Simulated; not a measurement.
# SiH4 (singlet): wave-function methods side by side at distance H1–H2 along a hydrogen transfer = 0.930 Å, 6-31G, part 2 of 2

Gaussian basis; 6-31G, core rule «outside noble gas», up to 5 orbitals frozen. Earlier steps stand in the parts before.

## Step 10: CCSDTQ on RHF

Input file in.yaml:

```yaml
crystal:
  periodic: [false, false, false]
  atoms:
    - {symbol: H, position_ang: [-2.723731, 0.054876, 0.000000]}
    - {symbol: H, position_ang: [-1.793731, 0.054876, 0.000000]}
    - {symbol: Si, position_ang: [0.110269, 0.054876, 0.000000]}
    - {symbol: H, position_ang: [0.722449, -0.819409, 1.090012]}
    - {symbol: H, position_ang: [0.722449, -0.819409, -1.090012]}
basis:
  gaussian: {orbitals: 6-31G}
magnetization: {spin_polarized: false}
correlation: {method: ccsdtq, electrons: outside_noble_gas}
```

Run with:

```bash
dft run in.yaml --threads 1 --pin off --events-out ev --progress --plain --max-ram 2393MiB
```

The program printed:

```text
Functional definition: HF
  name "HF"
  cite "Fock, Z. Phys. 61, 126 (1930) doi:10.1007/BF01340294"
  parent pbe
  exchange = exact_x
  correlation = 0
451 factors; integrals over basis functions are off by at most 1.0e-7 eV
mean field evaluation 1: about -7919.7063 eV, gradient 7.2e0 eV
mean field evaluation 2: about -7919.7067 eV, gradient 7.2e0 eV
mean field evaluation 4: about -7920.0462 eV, gradient 3.5e-1 eV
mean field evaluation 8: about -7920.0473 eV, gradient 1.4e-6 eV
mean field evaluation 16: about -7920.0473 eV, gradient 1.2e-6 eV
mean field -7920.04729154 eV, -291.0563695634 hartree, gradient 1.2e-6 eV, S^2 0.000000; 0 other end points of the search recorded, 0 dependent functions left out; unrestricted orbitals would lower it
5 core orbitals not correlated: weight in the atoms' cores, before any rotation towards them, 1.000 or more for the frozen orbitals, at most 0.000 for the correlated occupied ones
reference -7920.04729154 eV, -291.0563695634 hartree; 4, 4 occupied and 12, 12 virtual orbitals, 451 factors
second order -1.83727114 eV of doubles, -0.00000000 eV of singles
cycle   1  -2.33550309 eV  change   -5.0e-1 eV  update   7.1e-2
cycle   2  -2.66444209 eV  change   -3.3e-1 eV  update   3.6e-2
cycle   3  -2.68728440 eV  change   -2.3e-2 eV  update   1.4e-2
cycle   4  -2.69774356 eV  change   -1.0e-2 eV  update   7.7e-3
cycle   5  -2.70050526 eV  change   -2.8e-3 eV  update   3.4e-3
cycle   6  -2.69959478 eV  change    9.1e-4 eV  update   1.2e-3
cycle   7  -2.70007689 eV  change   -4.8e-4 eV  update   5.3e-4
cycle   8  -2.70042574 eV  change   -3.5e-4 eV  update   2.6e-4
cycle   9  -2.70022060 eV  change    2.1e-4 eV  update   1.2e-4
cycle  10  -2.70022389 eV  change   -3.3e-6 eV  update   6.0e-5
cycle  11  -2.70020732 eV  change    1.7e-5 eV  update   2.9e-5
cycle  12  -2.70021994 eV  change   -1.3e-5 eV  update   1.1e-5
cycle  13  -2.70021987 eV  change    6.6e-8 eV  update   5.8e-6
cycle  14  -2.70021573 eV  change    4.1e-6 eV  update   3.1e-6
cycle  15  -2.70021586 eV  change   -1.3e-7 eV  update   1.3e-6
cycle  16  -2.70021690 eV  change   -1.0e-6 eV  update   6.4e-7
cycle  17  -2.70021729 eV  change   -3.9e-7 eV  update   3.7e-7
Total energy: -7922.74750884 eV, -291.1556007186 hartree
```

Run time: 2.5 s. Hardware: 1 thread of Intel Xeon 6975P-C, shared host.

From the report: correlation -2.7002 eV; T1 0.014; largest double amplitude 0.15.

## Step 11: CCSDTQ on UHF

Changes to in.yaml since step 10:

```diff
@@ -10,3 +10,3 @@
   gaussian: {orbitals: 6-31G}
-magnetization: {spin_polarized: false}
+magnetization: {spin_polarized: true, initial_magnetization: 0}
 correlation: {method: ccsdtq, electrons: outside_noble_gas}
```

The command is unchanged.

The program printed:

```text
Functional definition: HF
  name "HF"
  cite "Fock, Z. Phys. 61, 126 (1930) doi:10.1007/BF01340294"
  parent pbe
  exchange = exact_x
  correlation = 0
451 factors; integrals over basis functions are off by at most 1.0e-7 eV
mean field evaluation 1: about -7919.7063 eV, gradient 5.1e0 eV
mean field evaluation 2: about -7919.7067 eV, gradient 5.1e0 eV
mean field evaluation 4: about -7920.0461 eV, gradient 2.5e-1 eV
mean field evaluation 8: about -7920.0473 eV, gradient 9.8e-7 eV
mean field evaluation 16: about -7920.1741 eV, gradient 1.5e-2 eV
mean field evaluation 32: about -7920.0473 eV, gradient 1.7e-4 eV
mean field evaluation 64: about -7918.1867 eV, gradient 3.7e0 eV
mean field evaluation 96: about -7917.7947 eV, gradient 6.3e0 eV
mean field evaluation 128: about -7918.6158 eV, gradient 9.3e-1 eV
mean field -7920.17387429 eV, -291.0610213936 hartree, gradient 1.1e-6 eV, S^2 0.470777; 3 other end points of the search recorded, 0 dependent functions left out
determinant -7920.17387429 eV, -291.0610213936 hartree, with singles and doubles -7922.63475160 eV, -291.1514569668 hartree
determinant -7918.63228109 eV, -291.0043688884 hartree, with singles and doubles -7921.37703118 eV, -291.1052365936 hartree
determinant -7920.04729154 eV, -291.0563695634 hartree, with singles and doubles -7922.70379378 eV, -291.1539942198 hartree
5 core orbitals not correlated: weight in the atoms' cores, before any rotation towards them, 1.000 or more for the frozen orbitals, at most 0.000 for the correlated occupied ones
reference -7920.17387429 eV, -291.0610213936 hartree; 4, 4 occupied and 12, 12 virtual orbitals, 451 factors
second order -1.62641341 eV of doubles, -0.00000000 eV of singles
cycle   1  -2.07815535 eV  change   -4.5e-1 eV  update   6.6e-2
cycle   2  -2.37505005 eV  change   -3.0e-1 eV  update   3.8e-2
cycle   3  -2.42008531 eV  change   -4.5e-2 eV  update   2.4e-2
cycle   4  -2.45380998 eV  change   -3.4e-2 eV  update   2.0e-2
cycle   5  -2.49906457 eV  change   -4.5e-2 eV  update   1.7e-2
cycle   6  -2.55580308 eV  change   -5.7e-2 eV  update   1.3e-2
cycle   7  -2.56861126 eV  change   -1.3e-2 eV  update   8.2e-3
cycle   8  -2.57308793 eV  change   -4.5e-3 eV  update   5.1e-3
cycle   9  -2.57397628 eV  change   -8.9e-4 eV  update   1.7e-3
cycle  10  -2.57306005 eV  change    9.2e-4 eV  update   1.1e-3
cycle  11  -2.57348869 eV  change   -4.3e-4 eV  update   3.9e-4
cycle  12  -2.57355128 eV  change   -6.3e-5 eV  update   1.8e-4
cycle  13  -2.57345265 eV  change    9.9e-5 eV  update   9.6e-5
cycle  14  -2.57344200 eV  change    1.1e-5 eV  update   6.0e-5
cycle  15  -2.57344075 eV  change    1.2e-6 eV  update   2.9e-5
cycle  16  -2.57345246 eV  change   -1.2e-5 eV  update   1.6e-5
cycle  17  -2.57345937 eV  change   -6.9e-6 eV  update   1.1e-5
cycle  18  -2.57345992 eV  change   -5.5e-7 eV  update   3.9e-6
cycle  19  -2.57345802 eV  change    1.9e-6 eV  update   2.7e-6
cycle  20  -2.57345638 eV  change    1.6e-6 eV  update   1.4e-6
cycle  21  -2.57345580 eV  change    5.8e-7 eV  update   1.0e-6
cycle  22  -2.57345533 eV  change    4.7e-7 eV  update   9.4e-7
cycle  23  -2.57345486 eV  change    4.7e-7 eV  update   1.6e-6
cycle  24  -2.57345444 eV  change    4.2e-7 eV  update   5.1e-7
cycle  25  -2.57345371 eV  change    7.2e-7 eV  update   7.9e-7
cycle  26  -2.57345349 eV  change    2.2e-7 eV  update   5.9e-7
Total energy: -7922.74732778 eV, -291.1555940651 hartree
```

Wall time 18 s (1 thread of Intel Xeon 6975P-C, shared host).

From the report: ⟨S²⟩ of the determinant 0.471 (pure singlet: 0.00); correlation -2.5735 eV; T1 0.109; largest double amplitude 0.19.

## Step 12: CASSCF and MRCISD+Q, 2 electrons in 2 orbitals

Changes to in.yaml since step 11:

```diff
@@ -10,3 +10,2 @@
   gaussian: {orbitals: 6-31G}
-magnetization: {spin_polarized: true, initial_magnetization: 0}
-correlation: {method: ccsdtq, electrons: outside_noble_gas}
+correlation: {method: fic_mrcisd_q, electrons: outside_noble_gas, active_space: {window: {electrons: 2, orbitals: 2}}}
```

Launched as before.

The program printed:

```text
Functional definition: HF
  name "HF"
  cite "Fock, Z. Phys. 61, 126 (1930) doi:10.1007/BF01340294"
  parent pbe
  exchange = exact_x
  correlation = 0
268 factors; integrals over basis functions are off by at most 6.9e-4 eV
mean field evaluation 1: about -7919.7064 eV, gradient 7.2e0 eV
mean field evaluation 2: about -7919.7067 eV, gradient 7.2e0 eV
mean field evaluation 4: about -7920.0462 eV, gradient 3.5e-1 eV
mean field evaluation 8: about -7920.0472 eV, gradient 1.1e-6 eV
mean field -7920.04724125 eV, -291.0563677151 hartree, gradient 2.7e-6 eV, S^2 0.000000; 0 other end points of the search recorded, 0 dependent functions left out; unrestricted orbitals would lower it
reference -7920.04724125 eV, -291.0563677151 hartree; 9, 9 occupied and 12, 12 virtual orbitals, 268 factors
state -7920.67445275 eV, -291.0794173126 hartree
contracted CI cycle   1: correlation 0.00000000 eV, 0.0000000000 hartree, residual 8.70e0 eV
contracted CI cycle   2: correlation -1.78524373 eV, -0.0656064971 hartree, residual 2.02e0 eV
contracted CI cycle   3: correlation -1.89844378 eV, -0.0697665221 hartree, residual 1.04e0 eV
contracted CI cycle   4: correlation -1.93054868 eV, -0.0709463552 hartree, residual 5.58e-1 eV
contracted CI cycle   5: correlation -1.94250475 eV, -0.0713857329 hartree, residual 3.55e-1 eV
contracted CI cycle   6: correlation -1.94605650 eV, -0.0715162572 hartree, residual 1.83e-1 eV
contracted CI cycle   7: correlation -1.94694871 eV, -0.0715490455 hartree, residual 9.87e-2 eV
contracted CI cycle   8: correlation -1.94721272 eV, -0.0715587476 hartree, residual 4.51e-2 eV
contracted CI cycle   9: correlation -1.94725963 eV, -0.0715604715 hartree, residual 2.06e-2 eV
contracted CI cycle  10: correlation -1.94726950 eV, -0.0715608341 hartree, residual 9.47e-3 eV
contracted CI cycle  11: correlation -1.94727202 eV, -0.0715609269 hartree, residual 4.66e-3 eV
contracted CI cycle  12: correlation -1.94727270 eV, -0.0715609519 hartree, residual 2.58e-3 eV
contracted CI cycle  13: correlation -1.94727288 eV, -0.0715609586 hartree, residual 1.29e-3 eV
state -7920.67445275 eV, -291.0794173126 hartree; corrected -7922.76559377 eV, -291.1562653277 hartree
Total energy: -7922.76559377 eV, -291.1562653277 hartree
```

Wall time 0.24 s (1 thread of Intel Xeon 6975P-C, shared host).

From the report: 4 determinants; active occupations 1.96, 0.04.

## Step 13: CASSCF and NEVPT2, 2 electrons in 2 orbitals

Changes to in.yaml since step 12:

```diff
@@ -10,2 +10,2 @@
   gaussian: {orbitals: 6-31G}
-correlation: {method: fic_mrcisd_q, electrons: outside_noble_gas, active_space: {window: {electrons: 2, orbitals: 2}}}
+correlation: {method: sc_nevpt2, electrons: outside_noble_gas, active_space: {window: {electrons: 2, orbitals: 2}}}
```

The command is unchanged.

The program printed:

```text
Functional definition: HF
  name "HF"
  cite "Fock, Z. Phys. 61, 126 (1930) doi:10.1007/BF01340294"
  parent pbe
  exchange = exact_x
  correlation = 0
268 factors; integrals over basis functions are off by at most 6.9e-4 eV
mean field evaluation 1: about -7919.7064 eV, gradient 7.2e0 eV
mean field evaluation 2: about -7919.7067 eV, gradient 7.2e0 eV
mean field evaluation 4: about -7920.0462 eV, gradient 3.5e-1 eV
mean field evaluation 8: about -7920.0472 eV, gradient 1.1e-6 eV
mean field -7920.04724125 eV, -291.0563677151 hartree, gradient 2.7e-6 eV, S^2 0.000000; 0 other end points of the search recorded, 0 dependent functions left out; unrestricted orbitals would lower it
reference -7920.04724125 eV, -291.0563677151 hartree; 9, 9 occupied and 12, 12 virtual orbitals, 268 factors
state -7920.67445275 eV, -291.0794173126 hartree
state -7920.67445275 eV, -291.0794173126 hartree; corrected -7922.02994284 eV, -291.1292306544 hartree
Total energy: -7922.02994284 eV, -291.1292306544 hartree
```

It took 0.15 s on 1 thread of Intel Xeon 6975P-C, shared host.

From the report: 4 determinants; active occupations 1.96, 0.04.

## Step 14: CASSCF and MRCISD+Q, 8 electrons in 8 orbitals

Changes to in.yaml since step 13:

```diff
@@ -10,2 +10,2 @@
   gaussian: {orbitals: 6-31G}
-correlation: {method: sc_nevpt2, electrons: outside_noble_gas, active_space: {window: {electrons: 2, orbitals: 2}}}
+correlation: {method: fic_mrcisd_q, electrons: outside_noble_gas, active_space: {window: {electrons: 8, orbitals: 8}, shells: [{species: H, l: s, shell: 1}, {species: Si, l: s, shell: 3}, {species: Si, l: p, shell: 3}]}}
```

Launched as before.

The program printed:

```text
Functional definition: HF
  name "HF"
  cite "Fock, Z. Phys. 61, 126 (1930) doi:10.1007/BF01340294"
  parent pbe
  exchange = exact_x
  correlation = 0
451 factors; integrals over basis functions are off by at most 1.0e-7 eV
mean field evaluation 1: about -7919.7063 eV, gradient 7.2e0 eV
mean field evaluation 2: about -7919.7067 eV, gradient 7.2e0 eV
mean field evaluation 4: about -7920.0462 eV, gradient 3.5e-1 eV
mean field evaluation 8: about -7920.0473 eV, gradient 1.4e-6 eV
mean field -7920.04729154 eV, -291.0563695634 hartree, gradient 1.2e-6 eV, S^2 0.000000; 0 other end points of the search recorded, 0 dependent functions left out; unrestricted orbitals would lower it
reference -7920.04729154 eV, -291.0563695634 hartree; 9, 9 occupied and 12, 12 virtual orbitals, 451 factors
state -7922.07035636 eV, -291.1307158239 hartree
contracted CI cycle   1: correlation 0.00000000 eV, 0.0000000000 hartree, residual 5.47e0 eV
contracted CI cycle   2: correlation -0.61341094 eV, -0.0225424361 hartree, residual 1.44e0 eV
contracted CI cycle   3: correlation -0.65093700 eV, -0.0239214936 hartree, residual 3.33e-1 eV
contracted CI cycle   4: correlation -0.65295948 eV, -0.0239958184 hartree, residual 9.25e-2 eV
contracted CI cycle   5: correlation -0.65312783 eV, -0.0240020051 hartree, residual 2.33e-2 eV
contracted CI cycle   6: correlation -0.65313870 eV, -0.0240024045 hartree, residual 6.40e-3 eV
contracted CI cycle   7: correlation -0.65313950 eV, -0.0240024338 hartree, residual 1.75e-3 eV
contracted CI cycle   8: correlation -0.65313955 eV, -0.0240024359 hartree, residual 5.05e-4 eV
state -7922.07035636 eV, -291.1307158239 hartree; corrected -7922.73429379 eV, -291.1551150746 hartree
Total energy: -7922.73429379 eV, -291.1551150746 hartree
Checks for a lower state left out: starts, orbital_swaps
```

Run time: 2.1 s. Hardware: 1 thread of Intel Xeon 6975P-C, shared host.

From the report: 2,500 determinants; active occupations 1.98, 1.97, 1.97, 1.91, 0.09, 0.03, 0.03, 0.02.

## Step 15: CASSCF and NEVPT2, 8 electrons in 8 orbitals

Changes to in.yaml since step 14:

```diff
@@ -10,2 +10,2 @@
   gaussian: {orbitals: 6-31G}
-correlation: {method: fic_mrcisd_q, electrons: outside_noble_gas, active_space: {window: {electrons: 8, orbitals: 8}, shells: [{species: H, l: s, shell: 1}, {species: Si, l: s, shell: 3}, {species: Si, l: p, shell: 3}]}}
+correlation: {method: sc_nevpt2, electrons: outside_noble_gas, active_space: {window: {electrons: 8, orbitals: 8}, shells: [{species: H, l: s, shell: 1}, {species: Si, l: s, shell: 3}, {species: Si, l: p, shell: 3}]}}
```

The command is unchanged.

The program printed:

```text
Functional definition: HF
  name "HF"
  cite "Fock, Z. Phys. 61, 126 (1930) doi:10.1007/BF01340294"
  parent pbe
  exchange = exact_x
  correlation = 0
451 factors; integrals over basis functions are off by at most 1.0e-7 eV
mean field evaluation 1: about -7919.7063 eV, gradient 7.2e0 eV
mean field evaluation 2: about -7919.7067 eV, gradient 7.2e0 eV
mean field evaluation 4: about -7920.0462 eV, gradient 3.5e-1 eV
mean field evaluation 8: about -7920.0473 eV, gradient 1.4e-6 eV
mean field -7920.04729154 eV, -291.0563695634 hartree, gradient 1.2e-6 eV, S^2 0.000000; 0 other end points of the search recorded, 0 dependent functions left out; unrestricted orbitals would lower it
reference -7920.04729154 eV, -291.0563695634 hartree; 9, 9 occupied and 12, 12 virtual orbitals, 451 factors
state -7922.07035636 eV, -291.1307158239 hartree
state -7922.07035636 eV, -291.1307158239 hartree; corrected -7922.54816728 eV, -291.1482750514 hartree
Total energy: -7922.54816728 eV, -291.1482750514 hartree
Checks for a lower state left out: starts, orbital_swaps
```

It took 1.7 s on 1 thread of Intel Xeon 6975P-C, shared host.

From the report: 2,500 determinants; active occupations 1.98, 1.97, 1.97, 1.91, 0.09, 0.03, 0.03, 0.02.

## Step 16: Full CI

Changes to in.yaml since step 15:

```diff
@@ -10,2 +10,2 @@
   gaussian: {orbitals: 6-31G}
-correlation: {method: sc_nevpt2, electrons: outside_noble_gas, active_space: {window: {electrons: 8, orbitals: 8}, shells: [{species: H, l: s, shell: 1}, {species: Si, l: s, shell: 3}, {species: Si, l: p, shell: 3}]}}
+correlation: {method: fci, electrons: outside_noble_gas}
```

The command is unchanged.

The program printed:

```text
Functional definition: HF
  name "HF"
  cite "Fock, Z. Phys. 61, 126 (1930) doi:10.1007/BF01340294"
  parent pbe
  exchange = exact_x
  correlation = 0
451 factors; integrals over basis functions are off by at most 1.0e-7 eV
mean field evaluation 1: about -7919.7063 eV, gradient 7.2e0 eV
mean field evaluation 2: about -7919.7067 eV, gradient 7.2e0 eV
mean field evaluation 4: about -7920.0462 eV, gradient 3.5e-1 eV
mean field evaluation 8: about -7920.0473 eV, gradient 1.4e-6 eV
mean field -7920.04729154 eV, -291.0563695634 hartree, gradient 1.2e-6 eV, S^2 0.000000; 0 other end points of the search recorded, 0 dependent functions left out; unrestricted orbitals would lower it
mean field evaluation 16: about -7920.1697 eV, gradient 2.7e-1 eV
5 core orbitals not correlated: weight in the atoms' cores, before any rotation towards them, 1.000 or more for the frozen orbitals, at most 0.000 for the correlated occupied ones
reference -7920.04729154 eV, -291.0563695634 hartree; 4, 4 occupied and 12, 12 virtual orbitals, 451 factors
state -7922.74756504 eV, -291.1556027839 hartree
Total energy: -7922.74756504 eV, -291.1556027839 hartree
```

Run time: 4.1 s. Hardware: 1 thread of Intel Xeon 6975P-C, shared host.

From the report: 1,656,848 determinants, symmetry A'.

## Step 17: How many determinants matter

Natural occupations of the FCI state about the gap (report; correlated orbitals 1 to 10): 1.975, 1.962, 1.961, 1.890, 0.094, 0.040, 0.029, 0.025, 0.008, 0.005. The count of effectively unpaired electrons, Σ n²(2 − n)², is 0.10; a single determinant of this spin has 0.

## Step 18: All levels against the top one

The yardstick is full CI for this spin, exact in this basis with these frozen cores. Rows without a time come out of other runs: HF, MP2 and CCSD of CCSD(T), CCSDT of CCSDT(Q), CASSCF and MRCISD of the multireference runs.

Differences are taken before rounding.

| method | energy from the lowest RHF (kJ/mol) | from FCI (kJ/mol) | time |
| --- | --- | --- | --- |
| RHF | 0.0 | +260.5 |  |
| UHF | -12.2 | +248.3 |  |
| RMP2 | -177.3 | +83.3 |  |
| UMP2 | -169.1 | +91.4 |  |
| CISD | -242.2 | +18.3 | 0.24 s |
| RCCSD | -256.3 | +4.3 |  |
| UCCSD | -253.9 | +6.7 |  |
| RCCSD(T) | -259.2 | +1.3 | 0.21 s |
| UCCSD(T) | -258.1 | +2.4 | 0.48 s |
| BCCD(T) | -259.2 | +1.3 | 0.3 s |
| RCCSDT | -260.3 | +0.2 |  |
| UCCSDT | -260.2 | +0.3 |  |
| CISDTQ | -260.0 | +0.5 | 0.66 s |
| RCCSDT(Q) | -260.5 | +0.1 | 0.42 s |
| UCCSDT(Q) | -260.4 | +0.1 | 2.4 s |
| RCCSDTQ | -260.5 | 0.0 | 2.5 s |
| UCCSDTQ | -260.5 | 0.0 | 18 s |
| CASSCF pair | -60.5 | +200.0 |  |
| NEVPT2 pair | -191.3 | +69.2 | 0.15 s |
| MRCISD pair | -248.4 | +12.1 |  |
| MRCISD+Q pair | -262.3 | -1.7 | 0.24 s |
| CASSCF valence | -195.2 | +65.3 |  |
| NEVPT2 valence | -241.3 | +19.2 | 1.7 s |
| MRCISD valence | -258.2 | +2.3 |  |
| MRCISD+Q valence | -259.3 | +1.3 | 2.1 s |
| FCI | -260.5 | 0 | 4.1 s |

Among the levels timed on like hardware and quicker than the yardstick, those that no quicker one beats, quickest first: NEVPT2 pair (0.15 s, +69.2 kJ/mol); RCCSD(T) (0.21 s, +1.3 kJ/mol); BCCD(T) (0.3 s, +1.3 kJ/mol); RCCSDT(Q) (0.42 s, +0.1 kJ/mol); RCCSDTQ (2.5 s, 0.0 kJ/mol). Runs this short are mostly start-up, so their order is noise.

## Step 19: Outcome

The summary covers parts 1 to 2.

| quantity | value |
| --- | --- |
| FCI below the RHF energy | -2.7003 eV |
| RMP2 from FCI | +83.3 kJ/mol |
| UMP2 from FCI | +91.4 kJ/mol |
| RCCSD from FCI | +4.3 kJ/mol |
| RCCSD(T) from FCI | +1.3 kJ/mol |
| UCCSD(T) from FCI | +2.4 kJ/mol |
| RCCSDT(Q) from FCI | +0.1 kJ/mol |
| UCCSDT(Q) from FCI | +0.1 kJ/mol |
| NEVPT2 pair from FCI | +69.2 kJ/mol |
| MRCISD+Q pair from FCI | -1.7 kJ/mol |
| NEVPT2 valence from FCI | +19.2 kJ/mol |
| levels within 1 kcal/mol (43 meV) | RCCSD(T), UCCSD(T), BCCD(T), RCCSDT, UCCSDT, CISDTQ, RCCSDT(Q), UCCSDT(Q), RCCSDTQ, UCCSDTQ, MRCISD+Q pair, MRCISD valence, MRCISD+Q valence |
| T1 diagnostic | 0.014 |
| effectively unpaired electrons | 0.10 |

In words: RCCSD(T) lands +1.3 kJ/mol from the yardstick (0.5 % of the correlation energy). MRCISD+Q pair falls below full CI: the +Q correction isn't variational, and the cores differ from full CI's. One determinant dominates. Of the multireference levels listed MRCISD+Q valence comes nearest in total energy (+1.3 kJ/mol), which doesn't show that its space is the better one. These misses are within one basis, not against nature.
